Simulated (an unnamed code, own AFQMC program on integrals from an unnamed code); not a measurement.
# CN (quartet): quantum Monte Carlo beside coupled cluster, cc-pVDZ

How near does AFQMC come to the top of the ladder for CN (quartet)?

The runs use the unnamed code, Gaussian basis, and an in-house AFQMC program on its integrals; all values are calculated; cc-pVDZ, frozen cores.

The runs, in order: PBE (unrestricted); r2SCAN (unrestricted); PBE0 (unrestricted); B3LYP (unrestricted); wB97M-V (unrestricted); B2PLYP (unrestricted); CCSD(T) on UHF; CCSDT(Q) on UHF; Phaseless AFQMC, CISD trial on UHF; Phaseless AFQMC, single-determinant trial on UHF; Free-projection AFQMC, CISD trial on UHF; Free-projection AFQMC, CISD trial on UHF.

1 further run of the same task is left out (it didn't finish).

## (1) The system

The geometry is a PBE0/def2-TZVP stationary point (not a proven minimum).

2 atoms, charge 0, spin multiplicity 4.

Atoms are counted from 1 here; the program's logs count them from 0.

Bond lengths: N1–C2 1.339 Å.

## (2) PBE (unrestricted)

in.yaml reads:

```yaml
crystal:
  periodic: [false, false, false]
  atoms:
    - {symbol: N, position_ang: [0.000000, 0.000000, 0.000000]}
    - {symbol: C, position_ang: [0.000000, 0.000000, 1.339482]}
basis:
  gaussian: {orbitals: cc-pVDZ}
magnetization: {spin_polarized: true, initial_magnetization: 3}
hamiltonian: {xc: {name: PBE}}
output: {orbitals: {seedname: orbitals}}
```

Started as:

```bash
> dft run in.yaml --threads 1 --pin off --events-out ev --progress --plain --max-ram 1843MiB
```

Log:

```text
Functional definition: PBE
  name "PBE"
  cite "Perdew, Burke & Ernzerhof, Phys. Rev. Lett. 77, 3865 (1996) doi:10.1103/PhysRevLett.77.3865"
  parent pbe
  parameter kappa = 0.804
  parameter beta = 0.06672455060314922
  exchange = pbe_x(kappa = kappa, mu = beta*pi^2/3)
  correlation = pbe_c(beta = beta)
271 factors; integrals over basis functions are off by at most 1.3e-3 eV
mean field evaluation 1: about -2513.1767 eV, gradient 1.4e1 eV
mean field evaluation 2: about -2507.0877 eV, gradient 3.6e1 eV
mean field evaluation 4: about -2513.9319 eV, gradient 5.2e0 eV
mean field evaluation 8: about -2514.0174 eV, gradient 3.3e0 eV
mean field evaluation 16: about -2514.9826 eV, gradient 4.7e-3 eV
mean field evaluation 32: about -2512.6370 eV, gradient 1.3e1 eV
mean field evaluation 64: about -2513.7345 eV, gradient 2.1e-2 eV
mean field evaluation 96: about -2512.7581 eV, gradient 1.2e1 eV
mean field -2514.98228608 eV, -92.4238942972 hartree, gradient 2.1e-5 eV, S^2 3.754580; 11 other end points of the search recorded, 0 dependent functions left out
reference -2514.98230058 eV, -92.4238948301 hartree; 8, 5 occupied and 20, 23 virtual orbitals, 271 factors
Total energy: -2514.98230058 eV, -92.4238948301 hartree
```

Wall time 2.7 s (1 thread of Arm Neoverse V1, shared host).

From the report: ⟨S²⟩ of the determinant 3.755 (pure quartet: 3.75).

## (3) r2SCAN (unrestricted)

in.yaml, as its differences from that of step 2:

```diff
@@ -8,3 +8,2 @@
 magnetization: {spin_polarized: true, initial_magnetization: 3}
-hamiltonian: {xc: {name: PBE}}
-output: {orbitals: {seedname: orbitals}}
+hamiltonian: {xc: {name: r2SCAN}}
```

The command is unchanged.

Log, shortened:

```text
Functional definition: r2SCAN
  name "r2SCAN"
  cite "Furness, Kaplan, Ning, Perdew & Sun, J. Phys. Chem. Lett. 11, 8208 (2020) doi:10.1021/acs.jpclett.0c02405"
  cite "Furness, Kaplan, Ning, Perdew & Sun, J. Phys. Chem. Lett. 11, 9248 (2020) doi:10.1021/acs.jpclett.0c03077"
  parent r2scan
[...]
271 factors; integrals over basis functions are off by at most 1.3e-3 eV
[...]
mean field -2516.78734787 eV, -92.4902290946 hartree, gradient 5.2e-5 eV, S^2 3.760227; 4 other end points of the search recorded, 0 dependent functions left out
reference -2516.78735189 eV, -92.4902292422 hartree; 8, 5 occupied and 20, 23 virtual orbitals, 271 factors
Total energy: -2516.78735189 eV, -92.4902292422 hartree
```

Wall time 2 s (1 thread of Arm Neoverse V1, shared host).

From the report: ⟨S²⟩ of the determinant 3.760 (pure quartet: 3.75).

## (4) PBE0 (unrestricted)

in.yaml, as its differences from that of step 3:

```diff
@@ -8,2 +8,3 @@
 magnetization: {spin_polarized: true, initial_magnetization: 3}
-hamiltonian: {xc: {name: r2SCAN}}
+hamiltonian: {xc: {name: PBE0}}
+output: {orbitals: {seedname: orbitals}}
```

Launched as before.

Log, shortened:

```text
Functional definition: PBE0
  name "PBE0"
  cite "Adamo & Barone, J. Chem. Phys. 110, 6158 (1999) doi:10.1063/1.478522"
  cite "Perdew, Burke & Ernzerhof, Phys. Rev. Lett. 77, 3865 (1996) doi:10.1103/PhysRevLett.77.3865"
  parent pbe
[...]
271 factors; integrals over basis functions are off by at most 1.3e-3 eV
[...]
mean field -2514.99093337 eV, -92.4242120791 hartree, gradient 1.0e-5 eV, S^2 3.759123; 3 other end points of the search recorded, 0 dependent functions left out
reference -2514.99094433 eV, -92.4242124820 hartree; 8, 5 occupied and 20, 23 virtual orbitals, 271 factors
Total energy: -2514.99094433 eV, -92.4242124820 hartree
```

Run time: 0.94 s. Hardware: 1 thread of Arm Neoverse V1, shared host.

From the report: ⟨S²⟩ of the determinant 3.759 (pure quartet: 3.75).

## (5) B3LYP (unrestricted)

in.yaml, as its differences from that of step 4:

```diff
@@ -8,3 +8,2 @@
 magnetization: {spin_polarized: true, initial_magnetization: 3}
-hamiltonian: {xc: {name: PBE0}}
-output: {orbitals: {seedname: orbitals}}
+hamiltonian: {xc: {name: B3LYP}}
```

The command is unchanged.

Log, shortened:

```text
Functional definition: B3LYP
  name "B3LYP"
  cite "Stephens, Devlin, Chabalowski & Frisch, J. Phys. Chem. 98, 11623 (1994) doi:10.1021/j100096a001"
  cite "Becke, Phys. Rev. A 38, 3098 (1988) doi:10.1103/PhysRevA.38.3098"
  cite "Lee, Yang & Parr, Phys. Rev. B 37, 785 (1988) doi:10.1103/PhysRevB.37.785"
  cite "Vosko, Wilk & Nusair, Can. J. Phys. 58, 1200 (1980) doi:10.1139/p80-159"
[...]
271 factors; integrals over basis functions are off by at most 1.3e-3 eV
[...]
mean field -2517.94424467 eV, -92.5327442678 hartree, gradient 6.3e-6 eV, S^2 3.754719; 4 other end points of the search recorded, 0 dependent functions left out
reference -2517.94436140 eV, -92.5327485575 hartree; 8, 5 occupied and 20, 23 virtual orbitals, 271 factors
Total energy: -2517.94436140 eV, -92.5327485575 hartree
```

Run time: 1.3 s. Hardware: 1 thread of Arm Neoverse V1, shared host.

From the report: ⟨S²⟩ of the determinant 3.755 (pure quartet: 3.75).

## (6) wB97M-V (unrestricted)

in.yaml, as its differences from that of step 5:

```diff
@@ -8,2 +8,3 @@
 magnetization: {spin_polarized: true, initial_magnetization: 3}
-hamiltonian: {xc: {name: B3LYP}}
+hamiltonian: {xc: {name: wB97M-V}}
+output: {orbitals: {seedname: orbitals}}
```

Launched as before.

Log, shortened:

```text
Functional definition: wB97M-V
  name "wB97M-V"
  cite "Mardirossian & Head-Gordon, J. Chem. Phys. 144, 214110 (2016) doi:10.1063/1.4952647"
  cite "Becke, J. Chem. Phys. 107, 8554 (1997) doi:10.1063/1.475007"
  cite "Vydrov & Van Voorhis, J. Chem. Phys. 133, 244103 (2010) doi:10.1063/1.3521275"
  # Of w^i u^j: cxij and so on, Table III.
[...]
  gx(w, u) = 1 - cx + cx01*u + cx10*w
  gss(w, u) = css00 + css04*u^4 + css10*w + css20*w^2 + css43*w^4*u^3
  gos(w, u) = cos00 + cos10*w + (cos20 + cos21*u)*w^2 + (cos60 + cos61*u)*w^6
[...]
      + integral(e_c_pw_mod_opposite_spin*gos(b97_w_opposite, b97_u_opposite)) + vv10(b, c)
271 factors; integrals over basis functions are off by at most 1.3e-3 eV
69 factors; integrals over basis functions are off by at most 5.3e-5 eV
[...]
mean field -2516.95576338 eV, -92.4964182503 hartree, gradient 1.4e-5 eV, S^2 3.755511; 6 other end points of the search recorded, 0 dependent functions left out
reference -2516.95577947 eV, -92.4964188417 hartree; 8, 5 occupied and 20, 23 virtual orbitals, 271 factors
Total energy: -2516.95577947 eV, -92.4964188417 hartree
```

Wall time 4.7 s (1 thread of Arm Neoverse V1, shared host).

From the report: ⟨S²⟩ of the determinant 3.756 (pure quartet: 3.75).

## (7) B2PLYP (unrestricted)

in.yaml, as its differences from that of step 6:

```diff
@@ -8,3 +8,3 @@
 magnetization: {spin_polarized: true, initial_magnetization: 3}
-hamiltonian: {xc: {name: wB97M-V}}
-output: {orbitals: {seedname: orbitals}}
+hamiltonian: {xc: {name: B2PLYP}}
+correlation: {electrons: outside_noble_gas}
```

Launched as before.

Log, shortened:

```text
Functional definition: B2PLYP
  name "B2PLYP"
  cite "Grimme, J. Chem. Phys. 124, 034108 (2006) doi:10.1063/1.2148954"
  cite "Becke, Phys. Rev. A 38, 3098 (1988) doi:10.1103/PhysRevA.38.3098"
  cite "Lee, Yang & Parr, Phys. Rev. B 37, 785 (1988) doi:10.1103/PhysRevB.37.785"
[...]
271 factors; integrals over basis functions are off by at most 1.3e-3 eV
[...]
mean field -2513.62267282 eV, -92.3739294315 hartree, gradient 1.3e-6 eV, S^2 3.768956; 8 other end points of the search recorded, 0 dependent functions left out
2 core orbitals not correlated: weight in the atoms' cores, before any rotation towards them, 1.000 or more for the frozen orbitals, at most 0.000 for the correlated occupied ones
reference -2513.62274806 eV, -92.3739321964 hartree; 6, 3 occupied and 20, 23 virtual orbitals, 271 factors
second order -7.28870190 eV of doubles, -0.00000000 eV of singles
Total energy: -2515.59069757 eV, -92.4462530071 hartree
```

It took 1.9 s on 1 thread of Arm Neoverse V1, shared host.

From the report: ⟨S²⟩ of the determinant 3.769 (pure quartet: 3.75).

## (8) CCSD(T) on UHF

in.yaml, as its differences from that of step 7:

```diff
@@ -8,3 +8,2 @@
 magnetization: {spin_polarized: true, initial_magnetization: 3}
-hamiltonian: {xc: {name: B2PLYP}}
-correlation: {electrons: outside_noble_gas}
+correlation: {method: ccsd_t, electrons: outside_noble_gas, hamiltonian_folder: ham}
```

The command is unchanged.

Log, shortened:

```text
Functional definition: HF
  name "HF"
  cite "Fock, Z. Phys. 61, 126 (1930) doi:10.1007/BF01340294"
  parent pbe
[...]
271 factors; integrals over basis functions are off by at most 1.3e-3 eV
[...]
mean field -2505.42449044 eV, -92.0726517860 hartree, gradient 2.1e-6 eV, S^2 4.146880; 12 other end points of the search recorded, 0 dependent functions left out
determinant -2505.42449044 eV, -92.0726517860 hartree, with singles and doubles -2511.42582757 eV, -92.2931968577 hartree
determinant -2505.36671917 eV, -92.0705287311 hartree, with singles and doubles -2510.86886143 eV, -92.2727287295 hartree
determinant -2505.21618471 eV, -92.0649966915 hartree, with singles and doubles -2510.55661788 eV, -92.2612539908 hartree
determinant -2504.14482272 eV, -92.0256248648 hartree, with singles and doubles -2510.41051511 eV, -92.2558848129 hartree
determinant -2505.08424158 eV, -92.0601478711 hartree, with singles and doubles -2511.42008244 eV, -92.2929857280 hartree
determinant -2505.42449044 eV, -92.0726517860 hartree, with singles and doubles -2511.49133399 eV, -92.2956041741 hartree
determinant -2505.08424158 eV, -92.0601478711 hartree, with singles and doubles -2511.48972974 eV, -92.2955452192 hartree
2 core orbitals not correlated: weight in the atoms' cores, before any rotation towards them, 1.000 or more for the frozen orbitals, at most 0.000 for the correlated occupied ones
reference -2505.42449044 eV, -92.0726517860 hartree; 6, 3 occupied and 20, 23 virtual orbitals, 271 factors
second order -4.59113778 eV of doubles, -0.00000000 eV of singles
cycle   1  -6.06684521 eV  change   -1.7e-6 eV  update   2.3e-6
perturbative correction -0.37868594 eV, -0.0139164517 hartree
WARN: the results are in doubt because among natural orbitals full CI differs from the method by -0.081 eV
Total energy: -2511.87002160 eV, -92.3095206870 hartree
In doubt: among natural orbitals full CI differs from the method by -0.081 eV
```

Run time: 3 s. Hardware: 1 thread of Arm Neoverse V1, shared host.

From the report: ⟨S²⟩ of the determinant 4.147 (pure quartet: 3.75); correlation -6.4455 eV; T1 0.088; largest double amplitude 0.23. The program marks this result as in doubt; its last lines say why.

This run also writes the integrals to the folder ham.

[end of part 1 of 2]
